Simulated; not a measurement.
Te (trigonal Se type): measured values beside static-lattice DFT from the program (plane waves, PAW), each functional on its own relaxed cell.

Basis and source of the measured values:
- V: static lattice; 0 K; as given in K. Lejaeghere, V. Van Speybroeck, G. Van Oost et al., Critical reviews in solid state and materials sciences (2013), arXiv:1204.2733
- gap: compiled measured gap; kind and temperature not stated; temperature not stated; as given in Manish Kothakonda, Aaron D. Kaplan, Eric B. Isaacs et al., ACS Materials Au (2022), arXiv:2208.02841

```csv
quantity,measured,LDA,PBEsol,r²SCAN,r²SCAN+D4
V (Å³/atom),33.30,31.33,32.06,…,34.89
gap (eV),0.33,0.00,0.00,…,0.40
```

Problem. Some entries are withheld; supply them.

Solution. 
- V (Å³/atom), r²SCAN: 36.45
- gap (eV), r²SCAN: 0.54

Errors where the measurement is reduced to the static lattice: V: LDA -5.9 %, PBEsol -3.7 %, r²SCAN 9.5 %, r²SCAN+D4 4.8 %.

Where the basis is not the static lattice, differences also hold thermal and zero-point effects, which the calculations leave out.

Weakly bound layers, chains or molecules computed without a dispersion correction, so cells and soft constants are ill determined: Te, trigonal Se type with LDA; Te, trigonal Se type with PBEsol; Te, trigonal Se type with r²SCAN. All cells were relaxed under the symmetry of their starts (and spin orders); stability against distortions was not tested throughout. Scalar-relativistic: spin–orbit coupling is off unless named, which matters more the heavier the elements.

Potentials: the earlier of the program's two PAW sets. The files were generated under PBE; for other functionals the program regenerates the frozen cores, and for LDA and PBEsol the local potential too.

The program is a plane-wave DFT code.
